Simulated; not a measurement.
In PBE in a plane-wave PAW code, PbO₂ in the rutile structure (P4_2/mnm) relaxes to a = 5.082 Å, c = 3.444 Å. Pb has 6 nearest neighbours from 2.21 Å (octahedral); O has 3 nearest neighbours from 2.21 Å (trigonal planar). Its formation energy from the elements is -0.77 eV/atom, with no fitted shifts.

Electronic character: metallic (no gap). Gap from PBE with spin–orbit coupling: none (metallic).

The bulk modulus is 105 GPa. The relaxed-ion elastic constants in GPa are C11 = 119, C12 = 93.2, C13 = 98.4, C33 = 236, C44 = 39.3, C66 = 122. The elastic constants imply a Debye temperature near 294 K. The highest mode at Γ lies at 578 cm^-1. Bader charges are Pb +2.04, O -1.02 e.

Measured, for comparison: a (Å) 4.958 [room temperature; as given in Zenji Hiroi, Progress in Solid State Chemistry (2015), arXiv:1503.02262] against 5.082; c (Å) 3.388 [room temperature; as given in Zenji Hiroi, Progress in Solid State Chemistry (2015), arXiv:1503.02262] against 3.444; ΔH_f (eV/atom) -0.95 [room temperature; 298 K; as given in arXiv:1811.08952] against -0.77. The calculation is for a static lattice.

Symmetry was held in the PBE relaxation; of distortions, only those at the zone centre were tested. As this level gives no gap, shear constants depend on the k-mesh and smearing (Fermi–Dirac, 0.1 eV here). As this level gives no gap, phonon frequencies hold no LO–TO term and depend on the k-mesh and smearing (Fermi–Dirac, 0.1 eV here). The references are the lowest solids computed at this level, not always the standard phases (solids in place of the gases). Scalar-relativistic: spin–orbit coupling is off unless named, which matters more the heavier the elements.

Potentials: the later of the program's two PAW sets.
